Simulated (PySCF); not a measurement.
**NO (nitric oxide) at UM06-2X/aug-cc-pVDZ**

We compute a geometry optimisation of NO (nitric oxide). The job is set up through a Python script.

Program for the calculation: PySCF 2.14.0.

2 further runs of the same task are left out: 2 that didn't finish.

**The experiment to reproduce.**

From NIST CCCBDB, for the gas: dipole moment 0.15 D.

The results are compared with them further down.

### 1 The molecule

NO has 2 atoms, charge 0, and is taken as a doublet. As SMILES, `[N]=O`. The shape is that of a PBE0-D4/def2-TZVP optimisation. The run starts from this shape.

Bond lengths: N1–O2 1.140 Å.

### 2 A structure relaxation at UM06-2X/aug-cc-pVDZ

File input.py:

```python
from pyscf import gto, dft
from pyscf.geomopt.geometric_solver import kernel as optimise

system = gto.M(
    atom=[
    ('N', (-0.483620, 0.177030, -0.243990)),
    ('O', (0.483620, -0.177030, 0.243990)),
],
    basis='aug-cc-pvdz',
    verbose=3,
    max_memory=1860,
    spin=1,
)

calc0 = dft.UKS(system, xc='m06-2x')
calc0.conv_tol = 1e-10
calc0.grids.level = 5
converged, mol_eq = optimise(calc0, maxsteps=60, convergence_set='GAU_TIGHT')
print('converged:', converged)
print(mol_eq.tostring())

calc0.reset(mol_eq)
system = mol_eq
calc0.kernel()
if not calc0.converged:
    calc0 = calc0.newton().run(calc0.mo_coeff, calc0.mo_occ)
e_final = calc0.e_tot
print('Final energy', e_final)
```

Command:

```sh
OMP_NUM_THREADS=1 python input.py
```

Log:

```text
convergence_set           GAU_TIGHT
maxiter                   60
----------------------------------------------------------
Custom engine selected.
Bonds will be generated from interatomic distances less than 1.20 times sum of covalent radii
6 internal coordinates being used (instead of 6 Cartesians)
Internal coordinate system (atoms numbered from 1):
Distance 1-2
Translation-X 1-2
Translation-Y 1-2
Translation-Z 1-2
Rotation-A 1-2
Rotation-B 1-2
Rotation-C 1-2
> ===== Optimization Info: ====
> Job type: Energy minimization
> Maximum number of optimization cycles: 60
> Initial / maximum trust radius (Angstrom): 0.100 / 0.300
> Convergence Criteria:
> Will converge when all 5 criteria are reached:
>  |Delta-E| < 1.00e-06
>  RMS-Grad  < 1.00e-05
>  Max-Grad  < 1.50e-05
>  RMS-Disp  < 4.00e-05
>  Max-Disp  < 6.00e-05
> === End Optimization Info ===

Geometry optimization cycle 1
Cartesian coordinates (Angstrom)
 Atom        New coordinates             dX        dY        dZ
   N  -0.483620   0.177030  -0.243990    0.000000 -0.000000  0.000000
   O   0.483620  -0.177030   0.243990    0.000000  0.000000 -0.000000

WARN: Mole.unit (angstrom) is changed to Bohr

WARN: HOMO -0.100695108872079 >= LUMO -0.10069510887208

converged SCF energy = -129.86648828415  <S^2> = 0.7540484  2S+1 = 2.0040443
--------------- UKS_Scanner gradients ---------------
         x                y                z
0 N     0.0079202252    -0.0028959212     0.0039982363
1 O    -0.0079182038     0.0029080991    -0.0040007023
----------------------------------------------
cycle 1: E = -129.866488284  dE = -129.866  norm(grad) = 0.0132009
Step    0 : Gradient = 9.334e-03/9.336e-03 (rms/max) Energy = -129.8664882842
Hessian Eigenvalues: 5.00000e-02 5.00000e-02 5.00000e-02 ... 5.00000e-02 5.00000e-02 1.42015e+00

Geometry optimization cycle 2
Cartesian coordinates (Angstrom)
 Atom        New coordinates             dX        dY        dZ
   N  -0.485062   0.177495  -0.244778   -0.001442  0.000465 -0.000788
   O   0.485020  -0.177753   0.244830    0.001400 -0.000723  0.000840
converged SCF energy = -129.866522699016  <S^2> = 0.75410702  2S+1 = 2.0041028
--------------- UKS_Scanner gradients ---------------
         x                y                z
0 N     0.0009919895    -0.0003602755     0.0005028059
1 O    -0.0009905767     0.0003721553    -0.0005058430
----------------------------------------------
cycle 2: E = -129.866522699  dE = -3.44149e-05  norm(grad) = 0.00165598
Step    1 : Displace = 1.739e-03/1.739e-03 (rms/max) Trust = 1.000e-01 (=) Grad = 1.171e-03/1.173e-03 (rms/max) E (change) = -129.8665226990 (-3.441e-05) Quality = 1.122
Hessian Eigenvalues: 4.99914e-02 5.00000e-02 5.00000e-02 ... 5.00000e-02 5.00000e-02 1.24211e+00

Geometry optimization cycle 3
Cartesian coordinates (Angstrom)
 Atom        New coordinates             dX        dY        dZ
   N  -0.485230   0.177492  -0.244925   -0.000167 -0.000003 -0.000147
   O   0.485153  -0.178038   0.245050    0.000133 -0.000285  0.000220
converged SCF energy = -129.866523262295  <S^2> = 0.75411519  2S+1 = 2.004111
--------------- UKS_Scanner gradients ---------------
         x                y                z
0 N     0.0000115378    -0.0000011209     0.0000077000
1 O    -0.0000100788     0.0000129570    -0.0000109294
----------------------------------------------
cycle 3: E = -129.866523262  dE = -5.63279e-07  norm(grad) = 2.41368e-05
Step    2 : Displace = 2.496e-04/2.496e-04 (rms/max) Trust = 1.414e-01 (+) Grad = 1.707e-05/1.972e-05 (rms/max) E (change) = -129.8665232623 (-5.633e-07) Quality = 1.015
Hessian Eigenvalues: 4.94981e-02 5.00000e-02 5.00000e-02 ... 5.00000e-02 5.00001e-02 1.23203e+00

Geometry optimization cycle 4
Cartesian coordinates (Angstrom)
 Atom        New coordinates             dX        dY        dZ
   N  -0.485196   0.177420  -0.244958    0.000034 -0.000072 -0.000033
   O   0.485087  -0.178222   0.245153   -0.000065 -0.000184  0.000103
converged SCF energy = -129.866523264908  <S^2> = 0.75411571  2S+1 = 2.0041115
--------------- UKS_Scanner gradients ---------------
         x                y                z
0 N    -0.0000057591     0.0000054424    -0.0000013635
1 O     0.0000073459     0.0000063956    -0.0000019857
----------------------------------------------
cycle 4: E = -129.866523265  dE = -2.61264e-09  norm(grad) = 1.27849e-05
Step    3 : Displace = 4.533e-06/4.533e-06 (rms/max) Trust = 2.000e-01 (+) Grad = 9.040e-06/9.940e-06 (rms/max) E (change) = -129.8665232649 (-2.613e-09) Quality = 1.047
Hessian Eigenvalues: 4.94981e-02 5.00000e-02 5.00000e-02 ... 5.00000e-02 5.00001e-02 1.23203e+00
Converged! =D

converged: True
N          -0.48519587        0.17741992       -0.24495763
O           0.48508724       -0.17822207        0.24515338

WARN: HOMO -0.101751865607321 >= LUMO -0.10175186560732

converged SCF energy = -129.866523301478  <S^2> = 0.75411573  2S+1 = 2.0041115
Final energy -129.8665233014779
```

It took 40 s on 1 thread of Arm Neoverse V1, shared host; peak memory 0.52 GiB.

The path in brief:

| step | energy from the first frame kept (eV) | largest force (eV/Å) |
| --- | --- | --- |
| 0 | 0.0000 | 0.4801 |
| 1 | -0.0009 | 0.0603 |
| 2 | -0.0010 | 0.0010 |
| 3 | -0.0010 | 0.0005 |

After the run. Bond lengths: N1–O2 1.144 Å.

### 3 Results

Level: UM06-2X/aug-cc-pVDZ.

| quantity | value |
| --- | --- |
| total energy at the end | -129.86652 Eh |
| dipole moment | 0.12 D |
| HOMO energy (highest over α and β) | -7.86 eV |
| LUMO energy (lowest over α and β) | -1.39 eV |
| bond length | 1.144 Å |
| ⟨S²⟩ | 0.754 |

At the final geometry: Bond lengths: N1–O2 1.144 Å. The optimisation took 3 steps and changed the energy by -0.001 eV. Experiment gives 0.15 D for the dipole moment (NIST CCCBDB), so the computed value is 0.03 D (21 %) too low.
